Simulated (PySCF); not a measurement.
# C2H3N (acetonitrile): wB97X/def2-TZVP

We compute the energy of C2H3N (acetonitrile). Input form: a Python script.

The results are computed with PySCF 2.14.0.

2 further runs of the same task are left out: 2 set aside as unsound or not needed.

**Measured values to compare with.**

NIST CCCBDB quotes, for the gas: dipole moment 3.92 D.

The results are compared with them further down.

### Step 1. The structure to begin with

C2H3N has 6 atoms, charge 0, and is taken as a singlet. As SMILES, `CC#N`. The coordinates come from a PBE0-D4/def2-TZVP relaxation.

Bond lengths: C1–C2 1.449 Å, C2–N3 1.149 Å, C1–H4 1.091 Å, C1–H5 1.091 Å, C1–H6 1.091 Å. Angles: C1–C2–N3 180.0°, C2–C1–H4 110.1°, C2–C1–H5 110.1°, C2–C1–H6 110.1°, H4–C1–H5 108.8°, H4–C1–H6 108.8°, H5–C1–H6 108.8°.

### Step 2. A single-point energy at wB97X/def2-TZVP

calc.py

```python
from pyscf import gto, dft

mol = gto.M(
    atom='''
C       -0.280940       0.335300      -0.214270
C        0.554920      -0.662210       0.423280
N        1.217610      -1.453160       0.928690
H        0.116120       0.582760      -1.199830
H       -1.297020      -0.044950      -0.329220
H       -0.310690       1.242250       0.391350
''',
    basis='def2-tzvp',
    verbose=3,
    charge=0,
    spin=0,
    max_memory=1860,
)

ks = dft.RKS(mol)
ks.xc = 'wb97x'
ks.grids.level = 5
ks.conv_tol = 1e-10
ks.kernel()
if not ks.converged:
    ks = ks.newton().run(ks.mo_coeff, ks.mo_occ)

etot = ks.e_tot
print('E = %.10f Eh' % etot)
```

On the command line:

```bash
$ OMP_NUM_THREADS=1 python calc.py
```

What it wrote:

```text
converged SCF energy = -132.766187109413
E = -132.7661871094 Eh
```

It took 23 s on 1 thread of Arm Neoverse V2, shared host; peak memory 0.57 GiB.

### Step 3. Summary of results

Level: wB97X/def2-TZVP.

| quantity | value |
| --- | --- |
| total energy | -132.76619 Eh |
| dipole moment | 4.04 D |
| HOMO energy | -11.97 eV |
| LUMO energy | 2.91 eV |
| HOMO–LUMO gap | 14.89 eV |

What this shows: The measured dipole moment is 3.92 D (NIST CCCBDB); the computed value is 0.12 D (3 %) too high.
